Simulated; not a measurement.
A surface is cut from this relaxed crystal of MoP₄:

```cif
data_structure
_symmetry_space_group_name_H-M 'C2/c'
_symmetry_Int_Tables_number 15
_cell_length_a 5.3418
_cell_length_b 11.2131
_cell_length_c 5.8601
_cell_angle_alpha 90.000
_cell_angle_beta 110.689
_cell_angle_gamma 90.000
_cell_volume 328.37
loop_
_atom_site_label
_atom_site_type_symbol
_atom_site_symmetry_multiplicity
_atom_site_Wyckoff_symbol
_atom_site_fract_x
_atom_site_fract_y
_atom_site_fract_z
_atom_site_occupancy
Mo1 Mo 4 e 0.50000 0.55893 0.25000 1
P1 P 8 f 0.77864 0.59442 0.68273 1
P2 P 8 f 0.77730 0.72195 0.18941 1
```

Miller indices refer to the conventional cell of C2/c (No. 15), a = 5.342 Å, b = 11.213 Å, c = 5.860 Å, α = 90.00°, β = 110.69°, γ = 90.00°.

Consider the (010) slab of 14 planes, 11.8 Å thick with 15 Å of vacuum as cut; outer planes P (top) and P (bottom), all atoms relaxed.

The calculation used DFT PBE, scalar-relativistic, plane waves, PAW. Plane waves to 420 eV, a k mesh through Γ of 7×7×1 on the computed 24-atom cell and Gaussian smearing (0.10 eV); no spin polarisation. A dipole correction removes the field between periodic images along c.

The slab isn't stoichiometric (MoP5), so its surface energy depends on the chemical potentials; it is given with the excess atoms taken from the element's standard state, a limit at which the compound may itself be unstable, so the figure can be too low.

Question: Give the surface energy with the excess atoms taken from the elements.

Answer: 0.69 J/m².

Question: Give the work function.

Answer: 5.15 eV.

Question: The top two planes lie 0.629 Å apart in the bulk. How does relaxation change this?

Answer: The spacing becomes 0.656 Å (+4.2 %).

Time and hardware: 6 of the runs behind this took 3.3 s to 6.3 min of wall time each (median 82 s), on 1 to 2 threads of Arm Neoverse V2 or Intel Xeon Platinum 8375C (Ice Lake), where recorded. Of these: PBE single point (2 runs, 10 to 24 atoms), 30 s to 2.3 min each on 2 threads; PBE cell relaxation (10 atoms), 2.2 min on 2 threads; PBE relaxation (24 atoms), 6.3 min on 2 threads. Each time covers all that its run computed. Some hosts were shared with other jobs. The program was a development build.
